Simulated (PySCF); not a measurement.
For rock-salt NaCl, PBE0 (GTH pseudopotentials, Gaussian basis; PySCF) gives:

```
Quantity                   Result
-------------------  ------------
lattice parameter a       5.659 Å
bulk modulus B0          25.2 GPa
cohesive energy      3.12 eV/atom
```

Problem. What does MP2 (GTH pseudopotentials, Gaussian basis; PySCF) give for the same quantities?

Solution. 
- lattice constant a: 5.621 Å (decreases by 0.7 %)
- bulk modulus: 25.9 GPa (2.8 % higher, which is within the numerical uncertainty, so the two levels aren't told apart here)
- cohesive energy: 3.45 eV/atom (increases by 0.33 eV/atom)

For comparison: lattice constant a 5.569 Å (measured, static lattice: zero-point anharmonic expansion removed; as tabulated in Mejia-Rodriguez and Trickey (2018), arXiv:1807.09216); bulk modulus 27.6 GPa (measured, 0 K value with the zero-point phonon effect removed; as tabulated in Mejia-Rodriguez and Trickey (2018), arXiv:1807.09216); cohesive energy 3.34 eV/atom (measured, static lattice: zero-point vibration energy added; as tabulated in Mejia-Rodriguez and Trickey (2018), arXiv:1807.09216).

Changes are worked out from the printed values. Numerical uncertainties are about 0.02 Å and 3 % for each level, and 0.04 (PBE0) and 0.12 eV/atom (MP2) for the cohesive energy. The MP2 correlation leaves out the Na 2s and 2p electrons.

Unless a cell is named, each level is at its own relaxed cell (PBE0 22.65, MP2 22.20 Å³/atom).
